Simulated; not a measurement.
# H₂Cl (doublet): wB97M-V, B2PLYP, RPA-PBE over a scan of the distance H1–H2 along a hydrogen transfer, cc-pVDZ, part 2 of 3

Gaussian basis; cc-pVDZ, all electrons in the functionals, frozen cores in the correlation of double hybrids and RPA. Earlier steps stand in the parts before.

## (10) wB97M-V, 1.061 Å

Contents of in.yaml:

```yaml
crystal:
  periodic: [false, false, false]
  atoms:
    - {symbol: H, position_ang: [0.000000, 0.000000, -1.157333]}
    - {symbol: H, position_ang: [0.000000, 0.000000, -0.096333]}
    - {symbol: Cl, position_ang: [0.000000, 0.000000, 1.253667]}
basis:
  gaussian: {orbitals: cc-pVDZ}
magnetization: {spin_polarized: true, initial_magnetization: 1}
hamiltonian: {xc: {name: wB97M-V}}
output: {orbitals: {seedname: orbitals}}
```

Run with:

```bash
dft run in.yaml --threads 1 --pin off --events-out ev --progress --plain --max-ram 5632MiB --backend cpu
```

What it wrote (excerpt; [...] marks lines left out):

```text
Functional definition: wB97M-V
  name "wB97M-V"
  cite "Mardirossian & Head-Gordon, J. Chem. Phys. 144, 214110 (2016) doi:10.1063/1.4952647"
  cite "Becke, J. Chem. Phys. 107, 8554 (1997) doi:10.1063/1.475007"
  cite "Vydrov & Van Voorhis, J. Chem. Phys. 133, 244103 (2010) doi:10.1063/1.3521275"
  # Of w^i u^j: cxij and so on, Table III.
[...]
  gx(w, u) = 1 - cx + cx01*u + cx10*w
[...]
284 factors; integrals over basis functions are off by at most 7.6e-4 eV
80 factors; integrals over basis functions are off by at most 3.3e-5 eV
[...]
mean field -12551.58087527 eV, -461.2620893990 hartree, gradient 1.5e-5 eV, S^2 0.754691; 0 other end points of the search recorded, 0 dependent functions left out
reference -12551.58089761 eV, -461.2620902201 hartree; 10, 9 occupied and 18, 19 virtual orbitals, 284 factors
Total energy: -12551.58089761 eV, -461.2620902201 hartree
```

Wall time 1.3 s (1 thread of AMD EPYC 7R13, shared host).

From the report: ⟨S²⟩ of the determinant 0.755 (pure doublet: 0.75).

From 0.745 Å: +47.0 meV.

## (11) B2PLYP, 0.693 Å

Contents of in.yaml:

```yaml
crystal:
  periodic: [false, false, false]
  atoms:
    - {symbol: H, position_ang: [0.000000, 0.000000, -1.034667]}
    - {symbol: H, position_ang: [0.000000, 0.000000, -0.341667]}
    - {symbol: Cl, position_ang: [0.000000, 0.000000, 1.376333]}
basis:
  gaussian: {orbitals: cc-pVDZ}
magnetization: {spin_polarized: true, initial_magnetization: 1}
hamiltonian: {xc: {name: B2PLYP}}
correlation: {electrons: outside_noble_gas}
```

Launched as before.

What it wrote (excerpt; [...] marks lines left out):

```text
Functional definition: B2PLYP
  name "B2PLYP"
  cite "Grimme, J. Chem. Phys. 124, 034108 (2006) doi:10.1063/1.2148954"
  cite "Becke, Phys. Rev. A 38, 3098 (1988) doi:10.1103/PhysRevA.38.3098"
  cite "Lee, Yang & Parr, Phys. Rev. B 37, 785 (1988) doi:10.1103/PhysRevB.37.785"
[...]
280 factors; integrals over basis functions are off by at most 1.6e-3 eV
[...]
mean field -12547.18203341 eV, -461.1004349422 hartree, gradient 4.5e-6 eV, S^2 0.757847; 2 other end points of the search recorded, 0 dependent functions left out
5 core orbitals not correlated: weight in the atoms' cores, before any rotation towards them, 1.000 or more for the frozen orbitals, at most 0.000 for the correlated occupied ones
reference -12547.18212536 eV, -461.1004383215 hartree; 5, 4 occupied and 18, 19 virtual orbitals, 280 factors
second order -4.80472716 eV of doubles, -0.00000000 eV of singles
Total energy: -12548.47940169 eV, -461.1481123474 hartree
```

It took 0.52 s on 1 thread of AMD EPYC 7R13, shared host.

From the report: ⟨S²⟩ of the determinant 0.758 (pure doublet: 0.75).

## (12) B2PLYP, 0.745 Å

Contents of in.yaml:

```yaml
crystal:
  periodic: [false, false, false]
  atoms:
    - {symbol: H, position_ang: [0.000000, 0.000000, -1.052000]}
    - {symbol: H, position_ang: [0.000000, 0.000000, -0.307000]}
    - {symbol: Cl, position_ang: [0.000000, 0.000000, 1.359000]}
basis:
  gaussian: {orbitals: cc-pVDZ}
magnetization: {spin_polarized: true, initial_magnetization: 1}
hamiltonian: {xc: {name: B2PLYP}}
correlation: {electrons: outside_noble_gas}
```

Launched as before.

What it wrote (excerpt; [...] marks lines left out):

```text
Functional definition: B2PLYP
  name "B2PLYP"
  cite "Grimme, J. Chem. Phys. 124, 034108 (2006) doi:10.1063/1.2148954"
  cite "Becke, Phys. Rev. A 38, 3098 (1988) doi:10.1103/PhysRevA.38.3098"
  cite "Lee, Yang & Parr, Phys. Rev. B 37, 785 (1988) doi:10.1103/PhysRevB.37.785"
[...]
280 factors; integrals over basis functions are off by at most 1.5e-3 eV
[...]
mean field -12547.27468500 eV, -461.1038398254 hartree, gradient 3.8e-6 eV, S^2 0.760225; 2 other end points of the search recorded, 0 dependent functions left out
5 core orbitals not correlated: weight in the atoms' cores, before any rotation towards them, 1.000 or more for the frozen orbitals, at most 0.000 for the correlated occupied ones
reference -12547.27477668 eV, -461.1038431946 hartree; 5, 4 occupied and 18, 19 virtual orbitals, 280 factors
second order -4.88166950 eV of doubles, -0.00000000 eV of singles
Total energy: -12548.59282744 eV, -461.1522806668 hartree
```

Run time: 0.46 s. Hardware: 1 thread of AMD EPYC 7R13, shared host.

From the report: ⟨S²⟩ of the determinant 0.760 (pure doublet: 0.75).

## (13) B2PLYP, 0.790 Å

Contents of in.yaml:

```yaml
crystal:
  periodic: [false, false, false]
  atoms:
    - {symbol: H, position_ang: [0.000000, 0.000000, -1.067000]}
    - {symbol: H, position_ang: [0.000000, 0.000000, -0.277000]}
    - {symbol: Cl, position_ang: [0.000000, 0.000000, 1.344000]}
basis:
  gaussian: {orbitals: cc-pVDZ}
magnetization: {spin_polarized: true, initial_magnetization: 1}
hamiltonian: {xc: {name: B2PLYP}}
correlation: {electrons: outside_noble_gas}
```

Launched as before.

What it wrote (excerpt; [...] marks lines left out):

```text
Functional definition: B2PLYP
  name "B2PLYP"
  cite "Grimme, J. Chem. Phys. 124, 034108 (2006) doi:10.1063/1.2148954"
  cite "Becke, Phys. Rev. A 38, 3098 (1988) doi:10.1103/PhysRevA.38.3098"
  cite "Lee, Yang & Parr, Phys. Rev. B 37, 785 (1988) doi:10.1103/PhysRevB.37.785"
[...]
280 factors; integrals over basis functions are off by at most 1.5e-3 eV
[...]
mean field -12547.29054771 eV, -461.1044227695 hartree, gradient 6.0e-6 eV, S^2 0.762700; 2 other end points of the search recorded, 0 dependent functions left out
5 core orbitals not correlated: weight in the atoms' cores, before any rotation towards them, 1.000 or more for the frozen orbitals, at most 0.000 for the correlated occupied ones
reference -12547.29063947 eV, -461.1044261414 hartree; 5, 4 occupied and 18, 19 virtual orbitals, 280 factors
second order -4.94653520 eV of doubles, -0.00000000 eV of singles
Total energy: -12548.62620397 eV, -461.1535072317 hartree
```

It took 0.52 s on 1 thread of AMD EPYC 7R13, shared host.

From the report: ⟨S²⟩ of the determinant 0.763 (pure doublet: 0.75).

From 0.745 Å: -33.4 meV.

## (14) B2PLYP, 0.835 Å

Contents of in.yaml:

```yaml
crystal:
  periodic: [false, false, false]
  atoms:
    - {symbol: H, position_ang: [0.000000, 0.000000, -1.082000]}
    - {symbol: H, position_ang: [0.000000, 0.000000, -0.247000]}
    - {symbol: Cl, position_ang: [0.000000, 0.000000, 1.329000]}
basis:
  gaussian: {orbitals: cc-pVDZ}
magnetization: {spin_polarized: true, initial_magnetization: 1}
hamiltonian: {xc: {name: B2PLYP}}
correlation: {electrons: outside_noble_gas}
```

Same command.

What it wrote (excerpt; [...] marks lines left out):

```text
Functional definition: B2PLYP
  name "B2PLYP"
  cite "Grimme, J. Chem. Phys. 124, 034108 (2006) doi:10.1063/1.2148954"
  cite "Becke, Phys. Rev. A 38, 3098 (1988) doi:10.1103/PhysRevA.38.3098"
  cite "Lee, Yang & Parr, Phys. Rev. B 37, 785 (1988) doi:10.1103/PhysRevB.37.785"
[...]
280 factors; integrals over basis functions are off by at most 1.3e-3 eV
[...]
mean field -12547.27380410 eV, -461.1038074530 hartree, gradient 5.0e-6 eV, S^2 0.765153; 2 other end points of the search recorded, 0 dependent functions left out
5 core orbitals not correlated: weight in the atoms' cores, before any rotation towards them, 1.000 or more for the frozen orbitals, at most 0.000 for the correlated occupied ones
reference -12547.27389633 eV, -461.1038108425 hartree; 5, 4 occupied and 18, 19 virtual orbitals, 280 factors
second order -5.00540220 eV of doubles, -0.00000000 eV of singles
Total energy: -12548.62535493 eV, -461.1534760297 hartree
```

It took 0.85 s on 1 thread of AMD EPYC 7R13, shared host.

From the report: ⟨S²⟩ of the determinant 0.765 (pure doublet: 0.75).

From 0.745 Å: -32.5 meV.

## (15) B2PLYP, 0.880 Å

Contents of in.yaml:

```yaml
crystal:
  periodic: [false, false, false]
  atoms:
    - {symbol: H, position_ang: [0.000000, 0.000000, -1.097000]}
    - {symbol: H, position_ang: [0.000000, 0.000000, -0.217000]}
    - {symbol: Cl, position_ang: [0.000000, 0.000000, 1.314000]}
basis:
  gaussian: {orbitals: cc-pVDZ}
magnetization: {spin_polarized: true, initial_magnetization: 1}
hamiltonian: {xc: {name: B2PLYP}}
correlation: {electrons: outside_noble_gas}
```

The command is unchanged.

What it wrote (excerpt; [...] marks lines left out):

```text
Functional definition: B2PLYP
  name "B2PLYP"
  cite "Grimme, J. Chem. Phys. 124, 034108 (2006) doi:10.1063/1.2148954"
  cite "Becke, Phys. Rev. A 38, 3098 (1988) doi:10.1103/PhysRevA.38.3098"
  cite "Lee, Yang & Parr, Phys. Rev. B 37, 785 (1988) doi:10.1103/PhysRevB.37.785"
[...]
280 factors; integrals over basis functions are off by at most 1.5e-3 eV
[...]
mean field -12547.24429701 eV, -461.1027230875 hartree, gradient 3.6e-6 eV, S^2 0.766931; 0 other end points of the search recorded, 0 dependent functions left out
5 core orbitals not correlated: weight in the atoms' cores, before any rotation towards them, 1.000 or more for the frozen orbitals, at most 0.000 for the correlated occupied ones
reference -12547.24439016 eV, -461.1027265108 hartree; 5, 4 occupied and 18, 19 virtual orbitals, 280 factors
second order -5.05353962 eV of doubles, -0.00000000 eV of singles
Total energy: -12548.60884586 eV, -461.1528693328 hartree
```

Run time: 0.42 s. Hardware: 1 thread of AMD EPYC 7R13, shared host.

From the report: ⟨S²⟩ of the determinant 0.767 (pure doublet: 0.75).

From 0.745 Å: -16.0 meV.

## (16) B2PLYP, 0.926 Å

Contents of in.yaml:

```yaml
crystal:
  periodic: [false, false, false]
  atoms:
    - {symbol: H, position_ang: [0.000000, 0.000000, -1.112333]}
    - {symbol: H, position_ang: [0.000000, 0.000000, -0.186333]}
    - {symbol: Cl, position_ang: [0.000000, 0.000000, 1.298667]}
basis:
  gaussian: {orbitals: cc-pVDZ}
magnetization: {spin_polarized: true, initial_magnetization: 1}
hamiltonian: {xc: {name: B2PLYP}}
correlation: {electrons: outside_noble_gas}
```

The command is unchanged.

What it wrote (excerpt; [...] marks lines left out):

```text
Functional definition: B2PLYP
  name "B2PLYP"
  cite "Grimme, J. Chem. Phys. 124, 034108 (2006) doi:10.1063/1.2148954"
  cite "Becke, Phys. Rev. A 38, 3098 (1988) doi:10.1103/PhysRevA.38.3098"
  cite "Lee, Yang & Parr, Phys. Rev. B 37, 785 (1988) doi:10.1103/PhysRevB.37.785"
[...]
282 factors; integrals over basis functions are off by at most 1.0e-3 eV
[...]
mean field -12547.21516842 eV, -461.1016526314 hartree, gradient 6.3e-6 eV, S^2 0.767383; 0 other end points of the search recorded, 0 dependent functions left out
5 core orbitals not correlated: weight in the atoms' cores, before any rotation towards them, 1.000 or more for the frozen orbitals, at most 0.000 for the correlated occupied ones
reference -12547.21526292 eV, -461.1016561045 hartree; 5, 4 occupied and 18, 19 virtual orbitals, 282 factors
second order -5.08716877 eV of doubles, -0.00000000 eV of singles
Total energy: -12548.58879849 eV, -461.1521326055 hartree
```

It took 0.43 s on 1 thread of AMD EPYC 7R13, shared host.

From the report: ⟨S²⟩ of the determinant 0.767 (pure doublet: 0.75).

From 0.745 Å: +4.0 meV.

## (17) B2PLYP, 0.971 Å

Contents of in.yaml:

```yaml
crystal:
  periodic: [false, false, false]
  atoms:
    - {symbol: H, position_ang: [0.000000, 0.000000, -1.127333]}
    - {symbol: H, position_ang: [0.000000, 0.000000, -0.156333]}
    - {symbol: Cl, position_ang: [0.000000, 0.000000, 1.283667]}
basis:
  gaussian: {orbitals: cc-pVDZ}
magnetization: {spin_polarized: true, initial_magnetization: 1}
hamiltonian: {xc: {name: B2PLYP}}
correlation: {electrons: outside_noble_gas}
```

Launched as before.

What it wrote (excerpt; [...] marks lines left out):

```text
Functional definition: B2PLYP
  name "B2PLYP"
  cite "Grimme, J. Chem. Phys. 124, 034108 (2006) doi:10.1063/1.2148954"
  cite "Becke, Phys. Rev. A 38, 3098 (1988) doi:10.1103/PhysRevA.38.3098"
  cite "Lee, Yang & Parr, Phys. Rev. B 37, 785 (1988) doi:10.1103/PhysRevB.37.785"
[...]
282 factors; integrals over basis functions are off by at most 1.1e-3 eV
[...]
mean field -12547.19442717 eV, -461.1008904047 hartree, gradient 6.9e-6 eV, S^2 0.766236; 0 other end points of the search recorded, 0 dependent functions left out
5 core orbitals not correlated: weight in the atoms' cores, before any rotation towards them, 1.000 or more for the frozen orbitals, at most 0.000 for the correlated occupied ones
reference -12547.19452327 eV, -461.1008939364 hartree; 5, 4 occupied and 18, 19 virtual orbitals, 282 factors
second order -5.10196842 eV of doubles, -0.00000000 eV of singles
Total energy: -12548.57205475 eV, -461.1515172844 hartree
```

Run time: 0.58 s. Hardware: 1 thread of AMD EPYC 7R13, shared host.

From the report: ⟨S²⟩ of the determinant 0.766 (pure doublet: 0.75).

From 0.745 Å: +20.8 meV.

## (18) B2PLYP, 1.016 Å

Contents of in.yaml:

```yaml
crystal:
  periodic: [false, false, false]
  atoms:
    - {symbol: H, position_ang: [0.000000, 0.000000, -1.142333]}
    - {symbol: H, position_ang: [0.000000, 0.000000, -0.126333]}
    - {symbol: Cl, position_ang: [0.000000, 0.000000, 1.268667]}
basis:
  gaussian: {orbitals: cc-pVDZ}
magnetization: {spin_polarized: true, initial_magnetization: 1}
hamiltonian: {xc: {name: B2PLYP}}
correlation: {electrons: outside_noble_gas}
```

The command is unchanged.

What it wrote (excerpt; [...] marks lines left out):

```text
Functional definition: B2PLYP
  name "B2PLYP"
  cite "Grimme, J. Chem. Phys. 124, 034108 (2006) doi:10.1063/1.2148954"
  cite "Becke, Phys. Rev. A 38, 3098 (1988) doi:10.1103/PhysRevA.38.3098"
  cite "Lee, Yang & Parr, Phys. Rev. B 37, 785 (1988) doi:10.1103/PhysRevB.37.785"
[...]
282 factors; integrals over basis functions are off by at most 1.3e-3 eV
[...]
mean field -12547.18046107 eV, -461.1003771600 hartree, gradient 6.8e-6 eV, S^2 0.763852; 0 other end points of the search recorded, 0 dependent functions left out
5 core orbitals not correlated: weight in the atoms' cores, before any rotation towards them, 1.000 or more for the frozen orbitals, at most 0.000 for the correlated occupied ones
reference -12547.18055887 eV, -461.1003807541 hartree; 5, 4 occupied and 18, 19 virtual orbitals, 282 factors
second order -5.09849390 eV of doubles, -0.00000000 eV of singles
Total energy: -12548.55715222 eV, -461.1509696267 hartree
```

Run time: 0.42 s. Hardware: 1 thread of AMD EPYC 7R13, shared host.

From the report: ⟨S²⟩ of the determinant 0.764 (pure doublet: 0.75).

From 0.745 Å: +35.7 meV.

## (19) B2PLYP, 1.061 Å

Contents of in.yaml:

```yaml
crystal:
  periodic: [false, false, false]
  atoms:
    - {symbol: H, position_ang: [0.000000, 0.000000, -1.157333]}
    - {symbol: H, position_ang: [0.000000, 0.000000, -0.096333]}
    - {symbol: Cl, position_ang: [0.000000, 0.000000, 1.253667]}
basis:
  gaussian: {orbitals: cc-pVDZ}
magnetization: {spin_polarized: true, initial_magnetization: 1}
hamiltonian: {xc: {name: B2PLYP}}
correlation: {electrons: outside_noble_gas}
```

The command is unchanged.

What it wrote (excerpt; [...] marks lines left out):

```text
Functional definition: B2PLYP
  name "B2PLYP"
  cite "Grimme, J. Chem. Phys. 124, 034108 (2006) doi:10.1063/1.2148954"
  cite "Becke, Phys. Rev. A 38, 3098 (1988) doi:10.1103/PhysRevA.38.3098"
  cite "Lee, Yang & Parr, Phys. Rev. B 37, 785 (1988) doi:10.1103/PhysRevB.37.785"
[...]
284 factors; integrals over basis functions are off by at most 7.6e-4 eV
[...]
mean field -12547.16528990 eV, -461.0998196296 hartree, gradient 6.1e-6 eV, S^2 0.760922; 0 other end points of the search recorded, 0 dependent functions left out
5 core orbitals not correlated: weight in the atoms' cores, before any rotation towards them, 1.000 or more for the frozen orbitals, at most 0.000 for the correlated occupied ones
reference -12547.16538933 eV, -461.0998232839 hartree; 5, 4 occupied and 18, 19 virtual orbitals, 284 factors
second order -5.07906645 eV of doubles, -0.00000000 eV of singles
Total energy: -12548.53673728 eV, -461.1502193912 hartree
```

Wall time 0.46 s (1 thread of AMD EPYC 7R13, shared host).

From the report: ⟨S²⟩ of the determinant 0.761 (pure doublet: 0.75).

From 0.745 Å: +56.1 meV.

## (20) RPA-PBE, 0.693 Å

Contents of in.yaml:

```yaml
crystal:
  periodic: [false, false, false]
  atoms:
    - {symbol: H, position_ang: [0.000000, 0.000000, -1.034667]}
    - {symbol: H, position_ang: [0.000000, 0.000000, -0.341667]}
    - {symbol: Cl, position_ang: [0.000000, 0.000000, 1.376333]}
basis:
  gaussian: {orbitals: cc-pVDZ}
magnetization: {spin_polarized: true, initial_magnetization: 1}
hamiltonian: {xc: {name: PBE}}
correlation: {method: rpa, electrons: outside_noble_gas}
```

Launched as before.

What it wrote (excerpt; [...] marks lines left out):

```text
Functional definition: PBE
  name "PBE"
  cite "Perdew, Burke & Ernzerhof, Phys. Rev. Lett. 77, 3865 (1996) doi:10.1103/PhysRevLett.77.3865"
  parent pbe
[...]
280 factors; integrals over basis functions are off by at most 1.6e-3 eV
[...]
mean field -12547.29653040 eV, -461.1046426290 hartree, gradient 4.5e-6 eV, S^2 0.752366; 7 other end points of the search recorded, 0 dependent functions left out
5 core orbitals not correlated: weight in the atoms' cores, before any rotation towards them, 1.000 or more for the frozen orbitals, at most 0.000 for the correlated occupied ones
reference -12532.44766125 eV, -460.5589567527 hartree; 5, 4 occupied and 18, 19 virtual orbitals, 280 factors
Total energy: -12539.84578858 eV, -460.8308329176 hartree
```

Wall time 1 s (1 thread of AMD EPYC 7R13, shared host).

From the report: ⟨S²⟩ of the determinant 0.752 (pure doublet: 0.75).

[end of part 2 of 3]
